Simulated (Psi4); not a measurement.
# One shape, several levels: OCS (SMILES O=C=S)

Aim: a comparison of 5 runs (HF/STO-3G, PBE0/def2-SVP, MP2/6-31G*, USOS-MP2/jun-cc-pVDZ, CCSD(T)/6-311+G*) of OCS. 

Program for the calculation: Psi4 1.11.

2 further runs of the same task are left out: 2 set aside as unsound or not needed.

**Experimental background.**

Microwave absorption spectroscopy gives ground-state bond lengths of $116 \pm 2$ pm for O–C and $156 \pm 3$ pm for C–S, quoted from earlier work [4]. These margins are unusually wide for microwave work on so small a molecule.

Laser-induced electron diffraction images the molecule within femtoseconds of ionization. For a cold beam of nearly pure ground-state OCS, a fit of scattering theory to the data gives $115 \pm 3$ pm for O–C and $155 \pm 4$ pm for C–S [4]. Both agree with the microwave values within the uncertainties. Freeing the O–S distance in the fit gives 270 pm, which the source takes as a linear molecule without sign of stretching [4].

Infrared spectroscopy of ices gives band positions for OCS in condensed surroundings. The C–O stretch lies at $2049\ \mathrm{cm^{-1}}$ in solid OCS on compact amorphous solid water at 10 K [2], and near $2040\ \mathrm{cm^{-1}}$ for OCS formed in irradiated CO:H$_2$S ice at 6 and 25 K [3]. In irradiated $^{13}$C$^{18}$O:CS$_2$ ice at 7 K, $^{18}$O$^{13}$CS is clearly identified at $1955\ \mathrm{cm^{-1}}$, whereas the $^{18}$OCS feature at $2009\ \mathrm{cm^{-1}}$ overlaps with C$_3$S$_2$ bands [3]. A band at $860\ \mathrm{cm^{-1}}$, seen when OCS and H atoms are codeposited on the water ice at 10 K, is assigned to the C–S stretch [2]. A harmonic calculation on the free molecule should place the C–O stretch higher, because anharmonicity lowers the fundamental by roughly $30\ \mathrm{cm^{-1}}$ and the ice lowers it further.

Infrared measurements in liquid argon give complexation enthalpies, from which energies for the isolated tetrel-bonded complexes are derived with large computed solvation, thermal and zero-point corrections: $-14.1 \pm 0.9$ kJ/mol with trimethylamine and $-13.6 \pm 1.2$ kJ/mol with dimethyl ether [1]. The difference lies within the uncertainties.

The experimental dipole moment, quoted from earlier work, is 0.715 D, described as pointing from O to S [1].

Sources

[1] "A Combined Experimental/Quantum-Chemical Study of Tetrel, Pnictogen, and Chalcogen Bonds of Linear Triatomic Molecules" (2021, doi:10.3390/molecules26226767)
[2] "Successive H-atom addition to solid OCS on compact amorphous solid water" (2021, arXiv:2109.02296)
[3] "Ice origins of OCS and chemistry of CS2-bearing ice mantles" (2024, arXiv:2410.07736)
[4] "Atomic-resolution imaging of carbonyl sulfide by laser-induced electron diffraction" (2019, arXiv:1905.03541)

This is context; the session makes no direct comparison.

### 1 The structure to begin with

OCS has 3 atoms, charge 0, and is taken as a singlet. As SMILES, `O=C=S`. The coordinates come from a GFN2-xTB relaxation.

Bond lengths: O1–C2 1.154 Å, C2–S3 1.538 Å. Angles: O1–C2–S3 179.7°.

### 2 Energy and forces at HF/STO-3G (run 1)

Contents of cos.xyz:

```xyz
3
COS
O      0.917690     0.682680     0.579560
C      0.092740     0.066300     0.058350
S     -1.010430    -0.748980    -0.637910
```

Contents of run_ase.py:

```python
import numpy as np
from ase.calculators.psi4 import Psi4
from ase.io import read

atoms = read('cos.xyz')
calc = Psi4(atoms=atoms, method='hf', basis='STO-3G', memory='1600MB', num_threads=1, charge=0, multiplicity=1, label='psi4-calc')
calc.psi4.set_options({'puream': True, 'e_convergence': 1e-09, 'd_convergence': 1e-08, 'scf_type': 'pk'})
atoms.calc = calc

forces = atoms.get_forces()
print(f'energy: {atoms.get_potential_energy():.6f} eV')
print('forces / eV A^-1')
print(np.round(forces, 5))
```

On the command line:

```console
$ python run_ase.py
```

psi4-calc.dat:

```text
[...]
  Running in c1 symmetry.
[...]
  Nuclear repulsion =   80.187879623294705
[...]
  Multiplicity = 1
[...]
  Nalpha       = 15
  Nbeta        = 15
[...]
    Number of basis functions: 19
[...]
   @RHF iter   1:  -504.27007138655136   -1.08968e+00   2.47299e-02 DIIS/ADIIS
[...]
   @RHF iter  10:  -504.40264777914979   -2.84217e-13   3.85391e-09 DIIS
[...]
    Orbital Energies [Eh]
    ---------------------
    Doubly Occupied:
       1A    -90.730875     2A    -20.383494     3A    -11.179147
       4A     -8.641154     5A     -6.273808     6A     -6.268739
       7A     -6.268739     8A     -1.423027     9A     -0.994032
      10A     -0.648180    11A     -0.571685    12A     -0.571685
      13A     -0.498911    14A     -0.280353    15A     -0.280353
[...]
  @RHF Final Energy:  -504.40264777914979
   => Energetics <=
    Nuclear Repulsion Energy =             80.1878796232947053
    One-Electron Energy =                -859.1526929640892831
    Two-Electron Energy =                 274.5621655616447470
    Total Energy =                       -504.4026477791497882
[...]
 Multipole Moments:
 ------------------------------------------------------------------------------------
     Multipole            Electronic (a.u.)      Nuclear  (a.u.)        Total (a.u.)
 ------------------------------------------------------------------------------------
 L = 1.  Multiply by 2.5417464519 to convert [e a0] to [Debye]
 Dipole X            :         -0.0321026           -0.0136642           -0.0457668
 Dipole Y            :         -0.0263924           -0.0101219           -0.0365143
 Dipole Z            :         -0.0204788           -0.0086260           -0.0291048
 Magnitude           :                                                    0.0653833
[...]
  -Total Gradient:
     Atom            X                  Y                   Z
    ------   -----------------  -----------------  -----------------
       1       -0.041459582709    -0.030578749365    -0.026162005629
       2        0.031640840794     0.023024210031     0.019940661939
       3        0.009818741913     0.007554539331     0.006221343692
[...]
```

The script printed:

```text
energy: -13725.495160 eV
forces / eV A^-1
[[ 2.13194  1.57242  1.3453 ]
 [-1.62704 -1.18395 -1.02539]
 [-0.5049  -0.38847 -0.31991]]
```

Run time: 1.9 s. Hardware: 1 thread of Intel Xeon Platinum 8275CL at 3.00GHz (Skylake/Cascade Lake), shared host; peak memory 0.19 GiB.

### 3 A single-point energy at PBE0/def2-SVP (run 2)

Contents of input.inp:

```
memory 1600 mb

molecule {
  0 1
  O      0.917690     0.682680     0.579560
  C      0.092740     0.066300     0.058350
  S     -1.010430    -0.748980    -0.637910
  units angstrom
  symmetry c1
  no_reorient
  no_com
}

set puream true
set e_convergence 1e-09
set d_convergence 1e-08
set scf_type pk
set dft_radial_points 99
set dft_spherical_points 590

E, wfn = energy('pbe0/def2-SVP', return_wfn=True)
print_variables()
```

On the command line:

```console
$ psi4 input.inp input.out -n 1
```

input.out:

```text
[...]
  Running in c1 symmetry.
[...]
  Nuclear repulsion =   80.187879623294720
[...]
  Multiplicity = 1
[...]
  Nalpha       = 15
  Nbeta        = 15
[...]
    Number of basis functions: 46
[...]
   @RKS iter   1:  -510.97442935406121   -1.52342e-01   9.88993e-03 ADIIS/DIIS
[...]
   @RKS iter  11:  -511.06575120546722   -5.68434e-14   1.40731e-09 DIIS
[...]
    Orbital Energies [Eh]
    ---------------------
    Doubly Occupied:
       1A    -89.035486     2A    -19.296767     3A    -10.392428
       4A     -8.040116     5A     -5.982269     6A     -5.975250
       7A     -5.975250     8A     -1.161648     9A     -0.854450
      10A     -0.561086    11A     -0.498007    12A     -0.498007
      13A     -0.484659    14A     -0.317457    15A     -0.317457
[...]
  @RKS Final Energy:  -511.06575120546722
   => Energetics <=
    Nuclear Repulsion Energy =             80.1878796232947195
    One-Electron Energy =                -862.5860374712098064
    Two-Electron Energy =                 301.1231591620763197
    DFT Exchange-Correlation Energy =     -29.7907525196284908
    Empirical Dispersion Energy =           0.0000000000000000
    VV10 Nonlocal Energy =                  0.0000000000000000
    Total Energy =                       -511.0657512054672225
[...]
 Multipole Moments:
 ------------------------------------------------------------------------------------
     Multipole            Electronic (a.u.)      Nuclear  (a.u.)        Total (a.u.)
 ------------------------------------------------------------------------------------
 L = 1.  Multiply by 2.5417464519 to convert [e a0] to [Debye]
 Dipole X            :         15.4505804          -15.6259942           -0.1754138
 Dipole Y            :         11.4414903          -11.5735143           -0.1320240
 Dipole Z            :          9.7534266           -9.8643326           -0.1109060
 Magnitude           :                                                    0.2459684
[...]
```

Wall time 5.4 s (1 thread of Intel Xeon Platinum 8275CL at 3.00GHz (Skylake/Cascade Lake), shared host); peak memory 0.41 GiB.

Runs 3 to 4 aren't shown in full; the table further down has their settings and results.

### 4 A single-point energy at CCSD(T)/6-311+G(d) (run 5)

Contents of calc.in:

```
memory 1600 mb

molecule mol {
  O      0.917690     0.682680     0.579560
  C      0.092740     0.066300     0.058350
  S     -1.010430    -0.748980    -0.637910
  no_reorient
  no_com
}

set {
  basis 6-311+G*
  reference rhf
  scf_type pk
  freeze_core true
  scf_initial_accelerator ediis
}

E = energy('ccsd(t)')
```

On the command line:

```console
$ psi4 -i calc.in -o calc.out -n 1
```

calc.out:

```text
[...]
  Running in c1 symmetry.
[...]
  Nuclear repulsion =   80.187879623294720
[...]
  Multiplicity = 1
[...]
  Nalpha       = 15
  Nbeta        = 15
[...]
    Number of basis functions: 74
[...]
   @RHF iter   1:  -510.25152481380889   -5.65102e-01   5.72903e-03 EDIIS/DIIS
[...]
   @RHF iter  11:  -510.31475286220217   -5.91172e-12   6.64897e-09 DIIS
[...]
    Orbital Energies [Eh]
    ---------------------
    Doubly Occupied:
       1A    -91.992597     2A    -20.657771     3A    -11.436858
       4A     -8.998234     5A     -6.681388     6A     -6.677338
       7A     -6.677338     8A     -1.511693     9A     -1.106460
      10A     -0.778326    11A     -0.662789    12A     -0.662789
      13A     -0.638771    14A     -0.424236    15A     -0.424236
[...]
  @RHF Final Energy:  -510.31475286220217
   => Energetics <=
    Nuclear Repulsion Energy =             80.1878796232947195
    One-Electron Energy =                -862.3436177619958016
    Two-Electron Energy =                 271.8409852764988841
    Total Energy =                       -510.3147528622021696
[...]
 Multipole Moments:
 ------------------------------------------------------------------------------------
     Multipole            Electronic (a.u.)      Nuclear  (a.u.)        Total (a.u.)
 ------------------------------------------------------------------------------------
 L = 1.  Multiply by 2.5417464519 to convert [e a0] to [Debye]
 Dipole X            :         15.3852406          -15.6259942           -0.2407535
 Dipole Y            :         11.3924712          -11.5735143           -0.1810431
 Dipole Z            :          9.7121282           -9.8643326           -0.1522044
 Magnitude           :                                                    0.3374982
[...]
      * MP2 total energy                      = -510.771029255092742
[...]
      * CCSD total energy                     = -510.773663959103374
[...]
      * CCSD(T) total energy                  = -510.796949154820368
[...]
```

It took 11 s on 1 thread of Intel Xeon Platinum 8275CL at 3.00GHz (Skylake/Cascade Lake), shared host; peak memory 0.4 GiB.

### 5 All runs side by side

```csv
run,level,task,integration grid,energy (Eh),HOMO energy (eV),LUMO energy (eV),HOMO–LUMO gap (eV),wall time
1,HF/STO-3G,gradient,–,-504.402648,-7.63,7.83,15.46,1.9 s
2,PBE0/def2-SVP,energy,99 radial × 590 angular,-511.065751,-8.64,-0.49,8.14,5.4 s
3,MP2/6-31G* (spherical functions),energy,–,-510.676359,-11.45,3.43,14.88,2.2 s
4,USOS-MP2/jun-cc-pVDZ,energy,–,-510.704469,-11.56,1.62,13.18,14 s
5,CCSD(T)/6-311+G*,energy,–,-510.796949,-11.54,1.53,13.07,11 s
```

### 6 Summary of results

| quantity | value |
| --- | --- |
| run 5: total energy | -510.79695 Eh |
| run 5: HOMO energy (Hartree–Fock orbitals) | -11.54 eV |
| run 5: LUMO energy (Hartree–Fock orbitals) | 1.53 eV |
| run 5: HOMO–LUMO gap (Hartree–Fock orbitals) | 13.07 eV |
| run 5: correlation energy (7 core orbitals frozen) | -482.2 mEh |
| run 5: (T) correction | -23.29 mEh |
| run 5: T1 diagnostic | 0.020 |

**Reading.** In run 1 the basis is minimal, so the values are rough. All runs together took 34 s, the longest 14 s.
